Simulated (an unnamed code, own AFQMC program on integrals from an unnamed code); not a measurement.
# AlO (doublet): AFQMC on the coupled-cluster ladder as a fragment species, def2-TZVP

How near does AFQMC come to the top of the ladder for AlO (doublet)?

Computed with the unnamed code, Gaussian basis, and an in-house AFQMC program on its integrals; all values are calculated. Level: def2-TZVP, frozen cores.

The runs, in order: PBE (unrestricted); r2SCAN (unrestricted); PBE0 (unrestricted); B3LYP (unrestricted); wB97M-V (unrestricted); CCSD(T) on UHF; B2PLYP (unrestricted); CCSDT(Q) on UHF; CCSD(T) on UHF; CCSD(T) on UHF; Phaseless AFQMC, CISD trial on UHF.

## Step 1: What is computed

The geometry is a PBE0/def2-SVP stationary point (not a proven minimum).

2 atoms, charge 0, spin multiplicity 2.

Atoms are counted from 1 here; the program's logs count them from 0.

Bond lengths: O1–Al2 1.633 Å.

Coordinates:

```
O    -1.6279   -1.4230   -0.6602
Al   -0.4520   -0.3958   -0.1824
```

## Step 2: PBE (unrestricted)

The input, in.yaml:

```yaml
crystal:
  periodic: [false, false, false]
  atoms:
    - {symbol: O, position_ang: [-1.627878, -1.423000, -0.660158]}
    - {symbol: Al, position_ang: [-0.451972, -0.395810, -0.182372]}
basis:
  gaussian: {orbitals: def2-TZVP}
magnetization: {spin_polarized: true, initial_magnetization: 1}
hamiltonian: {xc: {name: PBE}}
output: {orbitals: {seedname: orbitals}}
```

Launch:

```console
> dft run in.yaml --threads 1 --pin off --events-out ev --progress --plain --max-ram 5632MiB --backend cpu
```

Output:

```text
Functional definition: PBE
  name "PBE"
  cite "Perdew, Burke & Ernzerhof, Phys. Rev. Lett. 77, 3865 (1996) doi:10.1103/PhysRevLett.77.3865"
  parent pbe
  parameter kappa = 0.804
  parameter beta = 0.06672455060314922
  exchange = pbe_x(kappa = kappa, mu = beta*pi^2/3)
  correlation = pbe_c(beta = beta)
410 factors; their error is unknown
mean field evaluation 1: about -8623.2838 eV, gradient 6.0e1 eV
mean field evaluation 2: about -8404.4466 eV, gradient 1.3e2 eV
mean field evaluation 4: about -8631.7376 eV, gradient 3.7e1 eV
mean field evaluation 8: about -8638.1605 eV, gradient 2.7e-1 eV
mean field evaluation 16: about -8638.1565 eV, gradient 1.1e-4 eV
mean field evaluation 32: about -8637.0313 eV, gradient 9.6e0 eV
mean field -8638.15646458 eV, -317.4463949207 hartree, gradient 2.4e-5 eV, S^2 0.754689; 4 other end points of the search recorded, 0 dependent functions left out
reference -8638.15649262 eV, -317.4463959510 hartree; 11, 10 occupied and 57, 58 virtual orbitals, 410 factors
Total energy: -8638.15649262 eV, -317.4463959510 hartree
```

Wall time 1.4 s (1 thread of AMD EPYC 7R13 (Zen 3), shared host); peak memory 1.6 GiB.

From the report: ⟨S²⟩ of the determinant 0.755 (pure doublet: 0.75).

## Step 3: r2SCAN (unrestricted)

in.yaml: that of step 2 with these lines changed.

```diff
@@ -8,3 +8,2 @@
 magnetization: {spin_polarized: true, initial_magnetization: 1}
-hamiltonian: {xc: {name: PBE}}
-output: {orbitals: {seedname: orbitals}}
+hamiltonian: {xc: {name: r2SCAN}}
```

The command is unchanged.

Output:

```text
Functional definition: r2SCAN
  name "r2SCAN"
  cite "Furness, Kaplan, Ning, Perdew & Sun, J. Phys. Chem. Lett. 11, 8208 (2020) doi:10.1021/acs.jpclett.0c02405"
  cite "Furness, Kaplan, Ning, Perdew & Sun, J. Phys. Chem. Lett. 11, 9248 (2020) doi:10.1021/acs.jpclett.0c03077"
  parent r2scan
  parameter k0 = 0.174
  parameter k1 = 0.065
  parameter a1 = 4.9479
  exchange = r2scan_x(k0 = k0, k1 = k1, a1 = a1)
  correlation = r2scan_c
410 factors; their error is unknown
mean field evaluation 1: about -8628.7184 eV, gradient 5.6e1 eV
mean field evaluation 2: about -8418.4076 eV, gradient 1.3e2 eV
mean field evaluation 4: about -8638.7675 eV, gradient 2.6e1 eV
mean field evaluation 8: about -8642.0341 eV, gradient 4.8e-1 eV
mean field evaluation 16: about -8642.0309 eV, gradient 6.2e-4 eV
mean field evaluation 32: about -8641.0877 eV, gradient 1.5e0 eV
mean field -8642.03085841 eV, -317.5887762677 hartree, gradient 9.8e-6 eV, S^2 0.761975; 4 other end points of the search recorded, 0 dependent functions left out
reference -8642.03087058 eV, -317.5887767149 hartree; 11, 10 occupied and 57, 58 virtual orbitals, 410 factors
Total energy: -8642.03087058 eV, -317.5887767149 hartree
```

Wall time 3.2 s (1 thread of AMD EPYC 7R13 (Zen 3), shared host); peak memory 1.6 GiB.

From the report: ⟨S²⟩ of the determinant 0.762 (pure doublet: 0.75).

## Step 4: PBE0 (unrestricted)

in.yaml: that of step 3 with these lines changed.

```diff
@@ -8,2 +8,3 @@
 magnetization: {spin_polarized: true, initial_magnetization: 1}
-hamiltonian: {xc: {name: r2SCAN}}
+hamiltonian: {xc: {name: PBE0}}
+output: {orbitals: {seedname: orbitals}}
```

Same command.

Output:

```text
Functional definition: PBE0
  name "PBE0"
  cite "Adamo & Barone, J. Chem. Phys. 110, 6158 (1999) doi:10.1063/1.478522"
  cite "Perdew, Burke & Ernzerhof, Phys. Rev. Lett. 77, 3865 (1996) doi:10.1103/PhysRevLett.77.3865"
  parent pbe
  parameter a = 0.25
  parameter kappa = 0.804
  parameter beta = 0.06672455060314922
  exchange = (1 - a)*pbe_x(kappa = kappa, mu = beta*pi^2/3) + a*exact_x
  correlation = pbe_c(beta = beta)
430 factors; their error is unknown
mean field evaluation 1: about -8626.4771 eV, gradient 5.3e1 eV
mean field evaluation 2: about -8440.6589 eV, gradient 1.3e2 eV
mean field evaluation 4: about -8638.1084 eV, gradient 5.6e0 eV
mean field evaluation 8: about -8638.3099 eV, gradient 1.4e-1 eV
mean field evaluation 16: about -8638.3278 eV, gradient 1.0e-3 eV
mean field -8638.32776281 eV, -317.4526900144 hartree, gradient 2.5e-5 eV, S^2 0.762210; 1 other end points of the search recorded, 0 dependent functions left out
reference -8638.32778374 eV, -317.4526907836 hartree; 11, 10 occupied and 57, 58 virtual orbitals, 430 factors
Total energy: -8638.32778374 eV, -317.4526907836 hartree
```

Wall time 0.96 s (1 thread of AMD EPYC 7R13 (Zen 3), shared host); peak memory 1.6 GiB.

From the report: ⟨S²⟩ of the determinant 0.762 (pure doublet: 0.75).

## Step 5: B3LYP (unrestricted)

in.yaml: that of step 4 with these lines changed.

```diff
@@ -8,3 +8,2 @@
 magnetization: {spin_polarized: true, initial_magnetization: 1}
-hamiltonian: {xc: {name: PBE0}}
-output: {orbitals: {seedname: orbitals}}
+hamiltonian: {xc: {name: B3LYP}}
```

Same command.

Output (excerpt; [...] marks lines left out):

```text
Functional definition: B3LYP
  name "B3LYP"
  cite "Stephens, Devlin, Chabalowski & Frisch, J. Phys. Chem. 98, 11623 (1994) doi:10.1021/j100096a001"
  cite "Becke, Phys. Rev. A 38, 3098 (1988) doi:10.1103/PhysRevA.38.3098"
  cite "Lee, Yang & Parr, Phys. Rev. B 37, 785 (1988) doi:10.1103/PhysRevB.37.785"
  cite "Vosko, Wilk & Nusair, Can. J. Phys. 58, 1200 (1980) doi:10.1139/p80-159"
[...]
410 factors; their error is unknown
[...]
mean field -8644.37033166 eV, -317.6747503237 hartree, gradient 1.9e-5 eV, S^2 0.759067; 1 other end points of the search recorded, 0 dependent functions left out
reference -8644.37049941 eV, -317.6747564886 hartree; 11, 10 occupied and 57, 58 virtual orbitals, 410 factors
Total energy: -8644.37049941 eV, -317.6747564886 hartree
```

Run time: 0.9 s. Hardware: 1 thread of AMD EPYC 7R13 (Zen 3), shared host; peak memory 1.6 GiB.

From the report: ⟨S²⟩ of the determinant 0.759 (pure doublet: 0.75).

## Step 6: wB97M-V (unrestricted)

in.yaml: that of step 5 with these lines changed.

```diff
@@ -8,2 +8,3 @@
 magnetization: {spin_polarized: true, initial_magnetization: 1}
-hamiltonian: {xc: {name: B3LYP}}
+hamiltonian: {xc: {name: wB97M-V}}
+output: {orbitals: {seedname: orbitals}}
```

Same command.

Output (excerpt; [...] marks lines left out):

```text
Functional definition: wB97M-V
  name "wB97M-V"
  cite "Mardirossian & Head-Gordon, J. Chem. Phys. 144, 214110 (2016) doi:10.1063/1.4952647"
  cite "Becke, J. Chem. Phys. 107, 8554 (1997) doi:10.1063/1.475007"
  cite "Vydrov & Van Voorhis, J. Chem. Phys. 133, 244103 (2010) doi:10.1063/1.3521275"
  # Of w^i u^j: cxij and so on, Table III.
[...]
  gx(w, u) = 1 - cx + cx01*u + cx10*w
  gss(w, u) = css00 + css04*u^4 + css10*w + css20*w^2 + css43*w^4*u^3
  gos(w, u) = cos00 + cos10*w + (cos20 + cos21*u)*w^2 + (cos60 + cos61*u)*w^6
[...]
      + integral(e_c_pw_mod_opposite_spin*gos(b97_w_opposite, b97_u_opposite)) + vv10(b, c)
410 factors; their error is unknown
90 factors; integrals over basis functions are off by at most 7.5e-5 eV
[...]
mean field -8642.74661906 eV, -317.6150799864 hartree, gradient 1.0e-5 eV, S^2 0.760046; 1 other end points of the search recorded, 0 dependent functions left out
reference -8642.74665197 eV, -317.6150811959 hartree; 11, 10 occupied and 57, 58 virtual orbitals, 410 factors
Total energy: -8642.74665197 eV, -317.6150811959 hartree
```

Wall time 7 s (1 thread of AMD EPYC 7R13 (Zen 3), shared host); peak memory 1.6 GiB.

From the report: ⟨S²⟩ of the determinant 0.760 (pure doublet: 0.75).

## Step 7: CCSD(T) on UHF

in.yaml: that of step 6 with these lines changed.

```diff
@@ -8,3 +8,2 @@
 magnetization: {spin_polarized: true, initial_magnetization: 1}
-hamiltonian: {xc: {name: wB97M-V}}
-output: {orbitals: {seedname: orbitals}}
+correlation: {method: ccsd_t, electrons: outside_noble_gas, hamiltonian_folder: ham}
```

Launch:

```console
> dft run in.yaml --threads 1 --pin off --events-out ev --progress --plain --max-ram 16896MiB --backend cuda --devices 0, --max-vram 18GiB
```

Output (excerpt; [...] marks lines left out):

```text
Functional definition: HF
  name "HF"
  cite "Fock, Z. Phys. 61, 126 (1930) doi:10.1007/BF01340294"
  parent pbe
[...]
432 factors; integrals over basis functions are off by at most 1.1e-3 eV
[...]
mean field -8620.32501896 eV, -316.7911013808 hartree, gradient 2.5e-6 eV, S^2 0.916111; 21 other end points of the search recorded, 0 dependent functions left out
determinant -8620.32501896 eV, -316.7911013808 hartree, with singles and doubles -8627.38746018 eV, -317.0506413083 hartree
determinant -8620.29976568 eV, -316.7901733397 hartree, with singles and doubles -8627.34377298 eV, -317.0490358333 hartree
determinant -8619.97963109 eV, -316.7784086105 hartree, with singles and doubles -8627.86004555 eV, -317.0680085005 hartree
determinant -8617.90956655 eV, -316.7023351417 hartree, with singles and doubles -8624.00686625 eV, -316.9264067728 hartree
determinant -8617.20292657 eV, -316.6763666014 hartree, with singles and doubles -8623.72326495 eV, -316.9159846172 hartree
determinant -8620.32501896 eV, -316.7911013808 hartree, with singles and doubles -8627.29385949 eV, -317.0472015464 hartree
determinant -8620.29976568 eV, -316.7901733397 hartree, with singles and doubles -8627.29889348 eV, -317.0473865423 hartree
determinant -8619.97963109 eV, -316.7784086105 hartree, with singles and doubles -8627.89746458 eV, -317.0693836243 hartree
6 core orbitals not correlated: weight in the atoms' cores, before any rotation towards them, 1.000 or more for the frozen orbitals, at most 0.000 for the correlated occupied ones
reference -8619.97963109 eV, -316.7784086105 hartree; 5, 4 occupied and 57, 58 virtual orbitals, 432 factors
second order -7.07700327 eV of doubles, -0.00000000 eV of singles
cycle   1  -7.91783369 eV  change   -2.0e-7 eV  update   2.7e-6
perturbative correction -0.36659913 eV, -0.0134722694 hartree
Total energy: -8628.26406391 eV, -317.0828559011 hartree
```

Run time: 17 s. Hardware: 1 × NVIDIA H100 80GB HBM3 with 1 thread of AMD EPYC 7R13 (Zen 3), shared host; peak host memory 1.6 GiB.

From the report: ⟨S²⟩ of the determinant 0.807 (pure doublet: 0.75); correlation -8.2844 eV; T1 0.102; largest double amplitude 0.08.

This run also writes the integrals to the folder ham.

## Step 8: B2PLYP (unrestricted)

in.yaml: that of step 7 with these lines changed.

```diff
@@ -8,2 +8,3 @@
 magnetization: {spin_polarized: true, initial_magnetization: 1}
-correlation: {method: ccsd_t, electrons: outside_noble_gas, hamiltonian_folder: ham}
+hamiltonian: {xc: {name: B2PLYP}}
+correlation: {electrons: outside_noble_gas}
```

Launch:

```console
> dft run in.yaml --threads 1 --pin off --events-out ev --progress --plain --max-ram 5632MiB --backend cpu
```

Output (excerpt; [...] marks lines left out):

```text
Functional definition: B2PLYP
  name "B2PLYP"
  cite "Grimme, J. Chem. Phys. 124, 034108 (2006) doi:10.1063/1.2148954"
  cite "Becke, Phys. Rev. A 38, 3098 (1988) doi:10.1103/PhysRevA.38.3098"
  cite "Lee, Yang & Parr, Phys. Rev. B 37, 785 (1988) doi:10.1103/PhysRevB.37.785"
[...]
432 factors; integrals over basis functions are off by at most 1.1e-3 eV
[...]
mean field -8636.66043338 eV, -317.3914167880 hartree, gradient 3.9e-6 eV, S^2 0.778189; 6 other end points of the search recorded, 0 dependent functions left out
6 core orbitals not correlated: weight in the atoms' cores, before any rotation towards them, 1.000 or more for the frozen orbitals, at most 0.000 for the correlated occupied ones
reference -8636.66053969 eV, -317.3914206949 hartree; 5, 4 occupied and 57, 58 virtual orbitals, 432 factors
second order -10.02952435 eV of doubles, -0.00000000 eV of singles
Total energy: -8639.36851127 eV, -317.4909368147 hartree
```

Run time: 3.4 s. Hardware: 1 thread of AMD EPYC 7R13 (Zen 3), shared host; peak memory 1.6 GiB.

From the report: ⟨S²⟩ of the determinant 0.778 (pure doublet: 0.75).

(Continued in part 2 of 2.)
